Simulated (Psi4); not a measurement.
# C2H3N (acetonitrile): M06-L/def2-TZVP

What is the energy change on altering one bond length of C2H3N (acetonitrile) at M06-L/def2-TZVP? The job is set up through a Python script.

The calculation is run with Psi4 1.11.

2 further runs of the same task are left out: 2 set aside as unsound or not needed.

**What was measured.**

NIST CCCBDB quotes, for the gas: dipole moment 3.92 D.

The results are compared with them further down.

## Step 1: Starting point

C2H3N: 6 atoms, total charge 0, spin state singlet. SMILES: `CC#N`. Geometry: relaxed at PBE0-D4/def2-TZVP.

Bond lengths: C1–C2 1.449 Å, C2–N3 1.149 Å, C1–H4 1.091 Å, C1–H5 1.091 Å, C1–H6 1.091 Å. Angles: C1–C2–N3 180.0°, C2–C1–H4 110.1°, C2–C1–H5 110.1°, C2–C1–H6 110.1°, H4–C1–H5 108.8°, H4–C1–H6 108.8°, H5–C1–H6 108.8°.

## Step 2: A single-point energy at M06-L/def2-TZVP

c2h3n.py reads:

```python
import psi4

psi4.set_memory(2200000000)
psi4.set_num_threads(1)
psi4.set_output_file('output.dat', False)

m = psi4.geometry("""
0 1
C     -0.280940     0.335300    -0.214270
C      0.554920    -0.662210     0.423280
N      1.217610    -1.453160     0.928690
H      0.116120     0.582760    -1.199830
H     -1.297020    -0.044950    -0.329220
H     -0.310690     1.242250     0.391350
symmetry c1
""")

options = {'basis': 'def2-TZVP', 'puream': True, 'e_convergence': 1e-09, 'd_convergence': 1e-08, 'scf_type': 'pk', 'dft_radial_points': 99, 'dft_spherical_points': 590}
psi4.set_options(options)

E, wfn = psi4.energy('m06-l', return_wfn=True)
psi4.oeprop(wfn, 'LOWDIN_CHARGES', 'DIPOLE', 'MAYER_INDICES')
print(f'm06-l energy: {E:.10f} Eh')
for k, v in sorted(psi4.core.scalar_variables().items()):
    print(f'{k:45s} {v:18.10f}')
```

Command:

```
$ python c2h3n.py
```

output.dat:

```text
[...]
  Running in c1 symmetry.
[...]
  Nuclear repulsion =   58.755196754850189
[...]
  Multiplicity = 1
[...]
  Nalpha       = 11
  Nbeta        = 11
[...]
    Number of basis functions: 111
[...]
   @RKS iter   1:  -132.50616131400002   -4.11046e-01   6.93503e-03 DIIS/ADIIS
[...]
   @RKS iter  11:  -132.78853171110981   -9.26548e-12   5.08708e-09 DIIS
[...]
    Orbital Energies [Eh]
    ---------------------
    Doubly Occupied:
       1A    -14.161803     2A    -10.102471     3A    -10.083467
       4A     -0.864625     5A     -0.744618     6A     -0.486569
       7A     -0.433442     8A     -0.433440     9A     -0.321796
      10A     -0.304006    11A     -0.304005
[...]
  @RKS Final Energy:  -132.78853171110981
   => Energetics <=
    Nuclear Repulsion Energy =             58.7551967548501892
    One-Electron Energy =                -294.2924308038627714
    Two-Electron Energy =                 121.5852485414376218
    DFT Exchange-Correlation Energy =     -18.8365462035348585
    Empirical Dispersion Energy =           0.0000000000000000
    VV10 Nonlocal Energy =                  0.0000000000000000
    Total Energy =                       -132.7885317111098118
[...]
 Multipole Moments:
 ------------------------------------------------------------------------------------
     Multipole            Electronic (a.u.)      Nuclear  (a.u.)        Total (a.u.)
 ------------------------------------------------------------------------------------
 L = 1.  Multiply by 2.5417464519 to convert [e a0] to [Debye]
 Dipole X            :          1.8025623           -2.6916652           -0.8891028
 Dipole Y            :         -2.1511628            3.2122445            1.0610817
 Dipole Z            :          1.3749338           -2.0530444           -0.6781106
 Magnitude           :                                                    1.5415032
[...]
```

On the terminal:

```text
m06-l energy: -132.7885317111 Eh
CURRENT ENERGY                                   -132.7885317111
CURRENT REFERENCE ENERGY                         -132.7885317111
DD SOLVATION ENERGY                                 0.0000000000
DFT FUNCTIONAL TOTAL ENERGY                      -132.7885317111
DFT TOTAL ENERGY                                 -132.7885317111
DFT VV10 ENERGY                                     0.0000000000
DFT XC ENERGY                                     -18.8365462035
GRID ELECTRONS ALPHA                               11.0000000264
GRID ELECTRONS BETA                                11.0000000264
GRID ELECTRONS TOTAL                               22.0000000528
NUCLEAR REPULSION ENERGY                           58.7551967549
ONE-ELECTRON ENERGY                              -294.2924308039
PCM POLARIZATION ENERGY                             0.0000000000
PE ENERGY                                           0.0000000000
SCF ITERATION ENERGY                             -132.7885317111
SCF ITERATIONS                                     11.0000000000
SCF TOTAL ENERGY                                 -132.7885317111
TWO-ELECTRON ENERGY                               121.5852485414
XC GRID RADIAL POINTS                              99.0000000000
XC GRID SPHERICAL POINTS                          590.0000000000
XC GRID TOTAL POINTS                           334750.0000000000
```

Run time: 59 s. Hardware: 1 thread of Intel Xeon Platinum 8259CL at 2.50GHz (Skylake/Cascade Lake), shared host; peak memory 0.91 GiB.

## Step 3: The distorted shape: energy and gradient at M06-L/def2-TZVP

run.py reads:

```python
import psi4

psi4.set_memory('2200 MB')
psi4.set_num_threads(1)
psi4.set_output_file('output.dat', False)

geom = psi4.geometry("""
0 1
C     -0.698877     0.834063    -0.533050
C      0.554920    -0.662210     0.423280
N      1.217610    -1.453160     0.928690
H     -0.301817     1.081523    -1.518610
H     -1.714957     0.453813    -0.648000
H     -0.728627     1.741013     0.072570
symmetry c1
""")

options = {'basis': 'def2-TZVP', 'reference': 'rks', 'puream': True, 'e_convergence': 1e-09, 'd_convergence': 1e-08, 'scf_type': 'pk', 'dft_radial_points': 99, 'dft_spherical_points': 590}
psi4.set_options(options)

E, wfn = psi4.gradient('m06-l', return_wfn=True)
print('gradient / Eh bohr^-1')
print(E.np.round(6))
print(f'energy = {wfn.energy():.10f} Eh')
for k, v in sorted(psi4.core.scalar_variables().items()):
    print(f'{k:45s} {v:18.10f}')
```

Command:

```
$ python run.py
```

output.dat:

```text
[...]
  Running in c1 symmetry.
[...]
  Nuclear repulsion =   50.784985523722156
[...]
  Multiplicity = 1
[...]
  Nalpha       = 11
  Nbeta        = 11
[...]
    Number of basis functions: 111
[...]
   @RKS iter   1:  -132.41002283510437   -7.13223e-01   6.93082e-03 ADIIS/DIIS
[...]
   @RKS iter  12:  -132.67816128771508   -5.96856e-12   4.05190e-09 DIIS
[...]
    Orbital Energies [Eh]
    ---------------------
    Doubly Occupied:
       1A    -14.163760     2A    -10.153924     3A    -10.093203
       4A     -0.856249     5A     -0.702839     6A     -0.423219
       7A     -0.423216     8A     -0.413472     9A     -0.311420
      10A     -0.309566    11A     -0.309566
[...]
  @RKS Final Energy:  -132.67816128771508
   => Energetics <=
    Nuclear Repulsion Energy =             50.7849855237221561
    One-Electron Energy =                -278.4065649956571065
    Two-Electron Energy =                 113.5955528360030797
    DFT Exchange-Correlation Energy =     -18.6521346517832143
    Empirical Dispersion Energy =           0.0000000000000000
    VV10 Nonlocal Energy =                  0.0000000000000000
    Total Energy =                       -132.6781612877150849
[...]
 Multipole Moments:
 ------------------------------------------------------------------------------------
     Multipole            Electronic (a.u.)      Nuclear  (a.u.)        Total (a.u.)
 ------------------------------------------------------------------------------------
 L = 1.  Multiply by 2.5417464519 to convert [e a0] to [Debye]
 Dipole X            :          2.3152363           -3.4370971           -1.1218607
 Dipole Y            :         -2.7630059            4.1018375            1.3388317
 Dipole Z            :          1.7659681           -2.6216200           -0.8556519
 Magnitude           :                                                    1.9450403
[...]
  -Total Gradient:
     Atom            X                  Y                   Z
    ------   -----------------  -----------------  -----------------
       1       -0.017540869321     0.020935598018    -0.013367224515
       2        0.061493877766    -0.073387522755     0.046903107264
       3       -0.013147119130     0.015690171830    -0.010027577892
       4       -0.011100245249     0.012271609337    -0.006712136954
       5       -0.009187566314     0.013092938680    -0.007888656210
       6       -0.010535790501     0.011359411313    -0.008862180931
[...]
```

Standard output:

```text
gradient / Eh bohr^-1
[[-0.017541  0.020936 -0.013367]
 [ 0.061494 -0.073388  0.046903]
 [-0.013147  0.01569  -0.010028]
 [-0.0111    0.012272 -0.006712]
 [-0.009188  0.013093 -0.007889]
 [-0.010536  0.011359 -0.008862]]
energy = -132.6781612877 Eh
CURRENT ENERGY                                   -132.6781612877
CURRENT REFERENCE ENERGY                         -132.6781612877
DD SOLVATION ENERGY                                 0.0000000000
DFT FUNCTIONAL TOTAL ENERGY                      -132.6781612877
DFT TOTAL ENERGY                                 -132.6781612877
DFT VV10 ENERGY                                     0.0000000000
DFT XC ENERGY                                     -18.6521346518
GRID ELECTRONS ALPHA                               10.9999999748
GRID ELECTRONS BETA                                10.9999999748
GRID ELECTRONS TOTAL                               21.9999999495
NUCLEAR REPULSION ENERGY                           50.7849855237
ONE-ELECTRON ENERGY                              -278.4065649957
PCM POLARIZATION ENERGY                             0.0000000000
PE ENERGY                                           0.0000000000
SCF ITERATION ENERGY                             -132.6781612877
SCF ITERATIONS                                     12.0000000000
SCF TOTAL ENERGY                                 -132.6781612877
TWO-ELECTRON ENERGY                               113.5955528360
XC GRID RADIAL POINTS                              99.0000000000
XC GRID SPHERICAL POINTS                          590.0000000000
XC GRID TOTAL POINTS                           336230.0000000000
```

It took 64 s on 1 thread of Intel Xeon Platinum 8259CL at 2.50GHz (Skylake/Cascade Lake), shared host; peak memory 0.89 GiB.

## Step 4: Outcome

At M06-L/def2-TZVP:

| quantity | value |
| --- | --- |
| first shape: total energy | -132.78853 Eh |
| first shape: dipole moment | 3.92 D |
| first shape: HOMO energy | -8.27 eV |
| first shape: LUMO energy | 0.21 eV |
| first shape: HOMO–LUMO gap | 8.48 eV |
| distorted shape: total energy | -132.67816 Eh |
| distorted shape: dipole moment | 4.94 D |
| distorted shape: HOMO energy | -8.42 eV |
| distorted shape: LUMO energy | -3.53 eV |
| distorted shape: HOMO–LUMO gap | 4.89 eV |
| distorted shape: largest force on an atom | 5.482 eV/Å |
| energy change with the C1–C2 bond stretched from 1.449 to 2.174 Å | 3.003 eV |

With the C1–C2 bond stretched from 1.449 to 2.174 Å the energy rises by 3.00 eV (290 kJ/mol). The first shape isn't relaxed at this level, so the change isn't measured from a minimum. Experiment gives 3.92 D for the dipole moment (NIST CCCBDB), so the computed value is within 0.01 D.
